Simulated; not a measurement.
Volume per atom of some elemental solids other than molecular ones

Method: PBE-D4 (plane waves, PAW). Some runs warned that an interatomic distance lies near a switch of the dispersion term, which can move the relaxed cell. References are measured values corrected to a static lattice or taken at low temperature (these still hold zero-point motion). The table is a random draw of 8 from 14 solids with such references.

Values in Å³/atom.

```json
[
 {"solid": "hcp Y", "reference": "32.95†", "PBE-D4": "32.01", "error (%)": "-2.9"},
 {"solid": "body-centred tetragonal In", "reference": "25.70†", "PBE-D4": "26.07", "error (%)": "+1.4"},
 {"solid": "hcp Hf", "reference": "22.30†", "PBE-D4": "22.23", "error (%)": "-0.3"},
 {"solid": "hcp Os", "reference": "13.85†", "PBE-D4": "14.03", "error (%)": "+1.3"},
 {"solid": "hcp Tl", "reference": "27.99†", "PBE-D4": "29.61", "error (%)": "+5.8"},
 {"solid": "hcp Co", "reference": "10.96†", "PBE-D4": "10.57", "error (%)": "-3.6"},
 {"solid": "hcp Zn", "reference": "14.86†", "PBE-D4": "14.49", "error (%)": "-2.5"},
 {"solid": "hcp Zr", "reference": "23.18†", "PBE-D4": "23.05", "error (%)": "-0.6"}
]
```

Over these 8 solids the mean error is -0.2 %, the mean absolute error 2.3 % (median 2.0 %), and the worst case hcp Tl at +5.8 %; the value is too low in 5 of 8 cases. Over all 14 the mean error is -0.2 % and the mean absolute error 1.9 % (median 1.8 %).

All these references are brought to a static lattice.

Spin–orbit coupling is left out, also for the solids with elements from indium on (body-centred tetragonal In, hcp Hf, hcp Os, hcp Tl); its size isn't shown.

† marks references with one source in our tables, § those from which another value on file, of any temperature, differs by over 15 %.

Differences are worked out from the printed values.

The program's density-functional and Hartree–Fock values are scalar-relativistic unless marked +SOC, with PAW data made under PBE.

The program's runs of these crystals have no spin polarisation, but for hcp Co.

Density-functional runs with spin start from parallel moments for hcp Co.

Not in this set, of the elemental solids other than molecular ones with a reference value in our tables and a result at some level: α-phase B, for a published cell of unstated conditions; 2 for a cell known from the COD alone (C (R-3m, No. 166, 4 atoms in the cell; start COD 1000065), C (R-3m, No. 166, 8 atoms in the cell; start COD 1541795)); 1 for a reference at room or unstated temperature (hcp Lu). These can be a level's worst cases. Values held back for tests aren't counted. Layered and molecular crystals are counted apart. The metals Ce to Yb are counted apart.

References as tabulated in Lejaeghere et al. (2013), arXiv:1204.2733.
